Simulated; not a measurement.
# H2SO (triplet): B2PLYP, PBE-QIDH, RPA-PBE over a scan of the distance O1–H3 along a hydrogen transfer, cc-pVDZ, part 2 of 3

Gaussian basis; cc-pVDZ, all electrons in the functionals, frozen cores in the correlation of double hybrids and RPA. The steps go on from the part before.

## (11) PBE-QIDH, 0.892 Å

Contents of in.yaml:

```yaml
crystal:
  periodic: [false, false, false]
  atoms:
    - {symbol: O, position_ang: [-0.826173, -0.231644, 0.000000]}
    - {symbol: H, position_ang: [-1.075482, 0.694932, 0.000000]}
    - {symbol: H, position_ang: [0.065827, -0.231644, 0.000000]}
    - {symbol: S, position_ang: [1.835827, -0.231644, 0.000000]}
basis:
  gaussian: {orbitals: cc-pVDZ}
magnetization: {spin_polarized: true, initial_magnetization: 2}
hamiltonian: {xc: {name: PBE-QIDH}}
correlation: {electrons: outside_noble_gas}
```

Run with:

```sh
$ dft run in.yaml --threads 1 --pin off --events-out ev --progress --plain --max-ram 2393MiB
```

The log of the run, cut to the lines that bear on the results:

```text
Functional definition: PBE-QIDH
  name "PBE-QIDH"
  cite "Brémond, Sancho-García, Pérez-Jiménez & Adamo, J. Chem. Phys. 141, 031101 (2014) doi:10.1063/1.4890314"
  cite "Perdew, Burke & Ernzerhof, Phys. Rev. Lett. 77, 3865 (1996) doi:10.1103/PhysRevLett.77.3865"
[...]
407 factors; integrals over basis functions are off by at most 1.5e-3 eV
[...]
mean field -12899.62164801 eV, -474.0523518869 hartree, gradient 1.4e-6 eV, S^2 2.006202; 4 other end points of the search recorded, 0 dependent functions left out
6 core orbitals not correlated: weight in the atoms' cores, before any rotation towards them, 1.000 or more for the frozen orbitals, at most 0.000 for the correlated occupied ones
reference -12899.62165458 eV, -474.0523521281 hartree; 8, 6 occupied and 28, 30 virtual orbitals, 407 factors
second order -8.92338163 eV of doubles, -0.00000000 eV of singles
Total energy: -12902.59611512 eV, -474.1616615369 hartree
```

Run time: 4 s. Hardware: 1 thread of Arm Neoverse V2, shared host.

From the report: ⟨S²⟩ of the determinant 2.006 (pure triplet: 2.00).

## (12) PBE-QIDH, 0.960 Å

Contents of in.yaml:

```yaml
crystal:
  periodic: [false, false, false]
  atoms:
    - {symbol: O, position_ang: [-0.843055, -0.231644, 0.000000]}
    - {symbol: H, position_ang: [-1.092364, 0.694932, 0.000000]}
    - {symbol: H, position_ang: [0.116474, -0.231644, 0.000000]}
    - {symbol: S, position_ang: [1.818945, -0.231644, 0.000000]}
basis:
  gaussian: {orbitals: cc-pVDZ}
magnetization: {spin_polarized: true, initial_magnetization: 2}
hamiltonian: {xc: {name: PBE-QIDH}}
correlation: {electrons: outside_noble_gas}
```

Launched as before.

The log of the run, cut to the lines that bear on the results:

```text
Functional definition: PBE-QIDH
  name "PBE-QIDH"
  cite "Brémond, Sancho-García, Pérez-Jiménez & Adamo, J. Chem. Phys. 141, 031101 (2014) doi:10.1063/1.4890314"
  cite "Perdew, Burke & Ernzerhof, Phys. Rev. Lett. 77, 3865 (1996) doi:10.1103/PhysRevLett.77.3865"
[...]
409 factors; integrals over basis functions are off by at most 1.4e-3 eV
[...]
mean field -12899.67323823 eV, -474.0542477925 hartree, gradient 2.7e-6 eV, S^2 2.008139; 6 other end points of the search recorded, 0 dependent functions left out
6 core orbitals not correlated: weight in the atoms' cores, before any rotation towards them, 1.000 or more for the frozen orbitals, at most 0.000 for the correlated occupied ones
reference -12899.67324479 eV, -474.0542480334 hartree; 8, 6 occupied and 28, 30 virtual orbitals, 409 factors
second order -9.06725792 eV of doubles, -0.00000000 eV of singles
Total energy: -12902.69566409 eV, -474.1653198942 hartree
```

Wall time 5.5 s (1 thread of Arm Neoverse V2, shared host).

From the report: ⟨S²⟩ of the determinant 2.008 (pure triplet: 2.00).

## (13) PBE-QIDH, 1.006 Å

Contents of in.yaml:

```yaml
crystal:
  periodic: [false, false, false]
  atoms:
    - {symbol: O, position_ang: [-0.854673, -0.231644, 0.000000]}
    - {symbol: H, position_ang: [-1.103982, 0.694932, 0.000000]}
    - {symbol: H, position_ang: [0.151327, -0.231644, 0.000000]}
    - {symbol: S, position_ang: [1.807327, -0.231644, 0.000000]}
basis:
  gaussian: {orbitals: cc-pVDZ}
magnetization: {spin_polarized: true, initial_magnetization: 2}
hamiltonian: {xc: {name: PBE-QIDH}}
correlation: {electrons: outside_noble_gas}
```

Same command.

The log of the run, cut to the lines that bear on the results:

```text
Functional definition: PBE-QIDH
  name "PBE-QIDH"
  cite "Brémond, Sancho-García, Pérez-Jiménez & Adamo, J. Chem. Phys. 141, 031101 (2014) doi:10.1063/1.4890314"
  cite "Perdew, Burke & Ernzerhof, Phys. Rev. Lett. 77, 3865 (1996) doi:10.1103/PhysRevLett.77.3865"
[...]
409 factors; integrals over basis functions are off by at most 1.4e-3 eV
[...]
mean field -12899.57344569 eV, -474.0505804840 hartree, gradient 3.0e-6 eV, S^2 2.010719; 6 other end points of the search recorded, 0 dependent functions left out
6 core orbitals not correlated: weight in the atoms' cores, before any rotation towards them, 1.000 or more for the frozen orbitals, at most 0.000 for the correlated occupied ones
reference -12899.57345224 eV, -474.0505807249 hartree; 8, 6 occupied and 28, 30 virtual orbitals, 409 factors
second order -9.16242283 eV of doubles, -0.00000000 eV of singles
Total energy: -12902.62759319 eV, -474.1628183345 hartree
```

It took 5.5 s on 1 thread of Arm Neoverse V2, shared host.

From the report: ⟨S²⟩ of the determinant 2.011 (pure triplet: 2.00).

From 0.960 Å: +6.6 kJ/mol.

## (14) PBE-QIDH, 1.052 Å

Contents of in.yaml:

```yaml
crystal:
  periodic: [false, false, false]
  atoms:
    - {symbol: O, position_ang: [-0.866173, -0.231644, 0.000000]}
    - {symbol: H, position_ang: [-1.115482, 0.694932, 0.000000]}
    - {symbol: H, position_ang: [0.185827, -0.231644, 0.000000]}
    - {symbol: S, position_ang: [1.795827, -0.231644, 0.000000]}
basis:
  gaussian: {orbitals: cc-pVDZ}
magnetization: {spin_polarized: true, initial_magnetization: 2}
hamiltonian: {xc: {name: PBE-QIDH}}
correlation: {electrons: outside_noble_gas}
```

Same command.

The log of the run, cut to the lines that bear on the results:

```text
Functional definition: PBE-QIDH
  name "PBE-QIDH"
  cite "Brémond, Sancho-García, Pérez-Jiménez & Adamo, J. Chem. Phys. 141, 031101 (2014) doi:10.1063/1.4890314"
  cite "Perdew, Burke & Ernzerhof, Phys. Rev. Lett. 77, 3865 (1996) doi:10.1103/PhysRevLett.77.3865"
[...]
410 factors; integrals over basis functions are off by at most 1.6e-3 eV
[...]
mean field -12899.41534421 eV, -474.0447703620 hartree, gradient 3.2e-6 eV, S^2 2.014830; 6 other end points of the search recorded, 0 dependent functions left out
6 core orbitals not correlated: weight in the atoms' cores, before any rotation towards them, 1.000 or more for the frozen orbitals, at most 0.000 for the correlated occupied ones
reference -12899.41535077 eV, -474.0447706030 hartree; 8, 6 occupied and 28, 30 virtual orbitals, 410 factors
second order -9.24118859 eV of doubles, -0.00000000 eV of singles
Total energy: -12902.49574696 eV, -474.1579730752 hartree
```

Wall time 4.7 s (1 thread of Arm Neoverse V2, shared host).

From the report: ⟨S²⟩ of the determinant 2.015 (pure triplet: 2.00).

From 0.960 Å: +19.3 kJ/mol.

## (15) PBE-QIDH, 1.098 Å

Contents of in.yaml:

```yaml
crystal:
  periodic: [false, false, false]
  atoms:
    - {symbol: O, position_ang: [-0.877673, -0.231644, 0.000000]}
    - {symbol: H, position_ang: [-1.126982, 0.694932, 0.000000]}
    - {symbol: H, position_ang: [0.220327, -0.231644, 0.000000]}
    - {symbol: S, position_ang: [1.784327, -0.231644, 0.000000]}
basis:
  gaussian: {orbitals: cc-pVDZ}
magnetization: {spin_polarized: true, initial_magnetization: 2}
hamiltonian: {xc: {name: PBE-QIDH}}
correlation: {electrons: outside_noble_gas}
```

Same command.

The log of the run, cut to the lines that bear on the results:

```text
Functional definition: PBE-QIDH
  name "PBE-QIDH"
  cite "Brémond, Sancho-García, Pérez-Jiménez & Adamo, J. Chem. Phys. 141, 031101 (2014) doi:10.1063/1.4890314"
  cite "Perdew, Burke & Ernzerhof, Phys. Rev. Lett. 77, 3865 (1996) doi:10.1103/PhysRevLett.77.3865"
[...]
410 factors; integrals over basis functions are off by at most 1.6e-3 eV
[...]
mean field -12899.23496318 eV, -474.0381414812 hartree, gradient 1.5e-6 eV, S^2 2.020581; 6 other end points of the search recorded, 0 dependent functions left out
6 core orbitals not correlated: weight in the atoms' cores, before any rotation towards them, 1.000 or more for the frozen orbitals, at most 0.000 for the correlated occupied ones
reference -12899.23496973 eV, -474.0381417222 hartree; 8, 6 occupied and 28, 30 virtual orbitals, 410 factors
second order -9.28492854 eV of doubles, -0.00000000 eV of singles
Total energy: -12902.32994591 eV, -474.1518799990 hartree
```

Run time: 4.6 s. Hardware: 1 thread of Arm Neoverse V2, shared host.

From the report: ⟨S²⟩ of the determinant 2.021 (pure triplet: 2.00).

From 0.960 Å: +35.3 kJ/mol.

## (16) PBE-QIDH, 1.144 Å

Contents of in.yaml:

```yaml
crystal:
  periodic: [false, false, false]
  atoms:
    - {symbol: O, position_ang: [-0.889173, -0.231644, 0.000000]}
    - {symbol: H, position_ang: [-1.138482, 0.694932, 0.000000]}
    - {symbol: H, position_ang: [0.254827, -0.231644, 0.000000]}
    - {symbol: S, position_ang: [1.772827, -0.231644, 0.000000]}
basis:
  gaussian: {orbitals: cc-pVDZ}
magnetization: {spin_polarized: true, initial_magnetization: 2}
hamiltonian: {xc: {name: PBE-QIDH}}
correlation: {electrons: outside_noble_gas}
```

Launched as before.

The log of the run, cut to the lines that bear on the results:

```text
Functional definition: PBE-QIDH
  name "PBE-QIDH"
  cite "Brémond, Sancho-García, Pérez-Jiménez & Adamo, J. Chem. Phys. 141, 031101 (2014) doi:10.1063/1.4890314"
  cite "Perdew, Burke & Ernzerhof, Phys. Rev. Lett. 77, 3865 (1996) doi:10.1103/PhysRevLett.77.3865"
[...]
411 factors; integrals over basis functions are off by at most 1.4e-3 eV
[...]
mean field -12899.06446785 eV, -474.0318758935 hartree, gradient 9.6e-6 eV, S^2 2.026672; 7 other end points of the search recorded, 0 dependent functions left out
6 core orbitals not correlated: weight in the atoms' cores, before any rotation towards them, 1.000 or more for the frozen orbitals, at most 0.000 for the correlated occupied ones
reference -12899.06447440 eV, -474.0318761344 hartree; 8, 6 occupied and 28, 30 virtual orbitals, 411 factors
second order -9.26950770 eV of doubles, -0.00000000 eV of singles
Total energy: -12902.15431030 eV, -474.1454255094 hartree
```

It took 5.5 s on 1 thread of Arm Neoverse V2, shared host.

From the report: ⟨S²⟩ of the determinant 2.027 (pure triplet: 2.00).

From 0.960 Å: +52.2 kJ/mol.

## (17) PBE-QIDH, 1.190 Å

Contents of in.yaml:

```yaml
crystal:
  periodic: [false, false, false]
  atoms:
    - {symbol: O, position_ang: [-0.900673, -0.231644, 0.000000]}
    - {symbol: H, position_ang: [-1.149982, 0.694932, 0.000000]}
    - {symbol: H, position_ang: [0.289327, -0.231644, 0.000000]}
    - {symbol: S, position_ang: [1.761327, -0.231644, 0.000000]}
basis:
  gaussian: {orbitals: cc-pVDZ}
magnetization: {spin_polarized: true, initial_magnetization: 2}
hamiltonian: {xc: {name: PBE-QIDH}}
correlation: {electrons: outside_noble_gas}
```

Same command.

The log of the run, cut to the lines that bear on the results:

```text
Functional definition: PBE-QIDH
  name "PBE-QIDH"
  cite "Brémond, Sancho-García, Pérez-Jiménez & Adamo, J. Chem. Phys. 141, 031101 (2014) doi:10.1063/1.4890314"
  cite "Perdew, Burke & Ernzerhof, Phys. Rev. Lett. 77, 3865 (1996) doi:10.1103/PhysRevLett.77.3865"
[...]
410 factors; integrals over basis functions are off by at most 1.6e-3 eV
[...]
mean field -12898.92693884 eV, -474.0268217957 hartree, gradient 2.4e-6 eV, S^2 2.030258; 8 other end points of the search recorded, 0 dependent functions left out
6 core orbitals not correlated: weight in the atoms' cores, before any rotation towards them, 1.000 or more for the frozen orbitals, at most 0.000 for the correlated occupied ones
reference -12898.92694539 eV, -474.0268220365 hartree; 8, 6 occupied and 28, 30 virtual orbitals, 410 factors
second order -9.18361575 eV of doubles, -0.00000000 eV of singles
Total energy: -12901.98815064 eV, -474.1393192545 hartree
```

Wall time 5.5 s (1 thread of Arm Neoverse V2, shared host).

From the report: ⟨S²⟩ of the determinant 2.030 (pure triplet: 2.00).

From 0.960 Å: +68.3 kJ/mol.

## (18) PBE-QIDH, 1.236 Å

Contents of in.yaml:

```yaml
crystal:
  periodic: [false, false, false]
  atoms:
    - {symbol: O, position_ang: [-0.912173, -0.231644, 0.000000]}
    - {symbol: H, position_ang: [-1.161482, 0.694932, 0.000000]}
    - {symbol: H, position_ang: [0.323827, -0.231644, 0.000000]}
    - {symbol: S, position_ang: [1.749827, -0.231644, 0.000000]}
basis:
  gaussian: {orbitals: cc-pVDZ}
magnetization: {spin_polarized: true, initial_magnetization: 2}
hamiltonian: {xc: {name: PBE-QIDH}}
correlation: {electrons: outside_noble_gas}
```

The command is unchanged.

The log of the run, cut to the lines that bear on the results:

```text
Functional definition: PBE-QIDH
  name "PBE-QIDH"
  cite "Brémond, Sancho-García, Pérez-Jiménez & Adamo, J. Chem. Phys. 141, 031101 (2014) doi:10.1063/1.4890314"
  cite "Perdew, Burke & Ernzerhof, Phys. Rev. Lett. 77, 3865 (1996) doi:10.1103/PhysRevLett.77.3865"
[...]
410 factors; integrals over basis functions are off by at most 1.5e-3 eV
[...]
mean field -12898.82915296 eV, -474.0232282307 hartree, gradient 1.4e-6 eV, S^2 2.029480; 11 other end points of the search recorded, 0 dependent functions left out
6 core orbitals not correlated: weight in the atoms' cores, before any rotation towards them, 1.000 or more for the frozen orbitals, at most 0.000 for the correlated occupied ones
reference -12898.82915951 eV, -474.0232284714 hartree; 8, 6 occupied and 28, 30 virtual orbitals, 410 factors
second order -9.04416043 eV of doubles, -0.00000000 eV of singles
Total energy: -12901.84387965 eV, -474.1340173932 hartree
```

Wall time 7.5 s (1 thread of Arm Neoverse V2, shared host).

From the report: ⟨S²⟩ of the determinant 2.029 (pure triplet: 2.00).

From 0.960 Å: +82.2 kJ/mol.

## (19) PBE-QIDH, 1.282 Å

Contents of in.yaml:

```yaml
crystal:
  periodic: [false, false, false]
  atoms:
    - {symbol: O, position_ang: [-0.923673, -0.231644, 0.000000]}
    - {symbol: H, position_ang: [-1.172982, 0.694932, 0.000000]}
    - {symbol: H, position_ang: [0.358327, -0.231644, 0.000000]}
    - {symbol: S, position_ang: [1.738327, -0.231644, 0.000000]}
basis:
  gaussian: {orbitals: cc-pVDZ}
magnetization: {spin_polarized: true, initial_magnetization: 2}
hamiltonian: {xc: {name: PBE-QIDH}}
correlation: {electrons: outside_noble_gas}
```

Same command.

The log of the run, cut to the lines that bear on the results:

```text
Functional definition: PBE-QIDH
  name "PBE-QIDH"
  cite "Brémond, Sancho-García, Pérez-Jiménez & Adamo, J. Chem. Phys. 141, 031101 (2014) doi:10.1063/1.4890314"
  cite "Perdew, Burke & Ernzerhof, Phys. Rev. Lett. 77, 3865 (1996) doi:10.1103/PhysRevLett.77.3865"
[...]
411 factors; integrals over basis functions are off by at most 1.4e-3 eV
[...]
mean field -12898.75993815 eV, -474.0206846334 hartree, gradient 1.7e-6 eV, S^2 2.025476; 8 other end points of the search recorded, 0 dependent functions left out
6 core orbitals not correlated: weight in the atoms' cores, before any rotation towards them, 1.000 or more for the frozen orbitals, at most 0.000 for the correlated occupied ones
reference -12898.75994469 eV, -474.0206848740 hartree; 8, 6 occupied and 28, 30 virtual orbitals, 411 factors
second order -8.88391376 eV of doubles, -0.00000000 eV of singles
Total energy: -12901.72124928 eV, -474.1295108103 hartree
```

Wall time 9 s (1 thread of Arm Neoverse V2, shared host).

From the report: ⟨S²⟩ of the determinant 2.025 (pure triplet: 2.00).

From 0.960 Å: +94.0 kJ/mol.

## (20) RPA-PBE, 0.892 Å

Contents of in.yaml:

```yaml
crystal:
  periodic: [false, false, false]
  atoms:
    - {symbol: O, position_ang: [-0.826173, -0.231644, 0.000000]}
    - {symbol: H, position_ang: [-1.075482, 0.694932, 0.000000]}
    - {symbol: H, position_ang: [0.065827, -0.231644, 0.000000]}
    - {symbol: S, position_ang: [1.835827, -0.231644, 0.000000]}
basis:
  gaussian: {orbitals: cc-pVDZ}
magnetization: {spin_polarized: true, initial_magnetization: 2}
hamiltonian: {xc: {name: PBE}}
correlation: {method: rpa, electrons: outside_noble_gas}
```

The command is unchanged.

The log of the run, cut to the lines that bear on the results:

```text
Functional definition: PBE
  name "PBE"
  cite "Perdew, Burke & Ernzerhof, Phys. Rev. Lett. 77, 3865 (1996) doi:10.1103/PhysRevLett.77.3865"
  parent pbe
[...]
407 factors; integrals over basis functions are off by at most 1.5e-3 eV
[...]
mean field -12904.96327999 eV, -474.2486532412 hartree, gradient 2.1e-6 eV, S^2 2.002219; 10 other end points of the search recorded, 0 dependent functions left out
6 core orbitals not correlated: weight in the atoms' cores, before any rotation towards them, 1.000 or more for the frozen orbitals, at most 0.000 for the correlated occupied ones
reference -12883.49633588 eV, -473.4597575961 hartree; 8, 6 occupied and 28, 30 virtual orbitals, 407 factors
Total energy: -12896.93010736 eV, -473.9534395922 hartree
```

Run time: 9 s. Hardware: 1 thread of Arm Neoverse V2, shared host.

From the report: ⟨S²⟩ of the determinant 2.002 (pure triplet: 2.00).

[end of part 2 of 3]
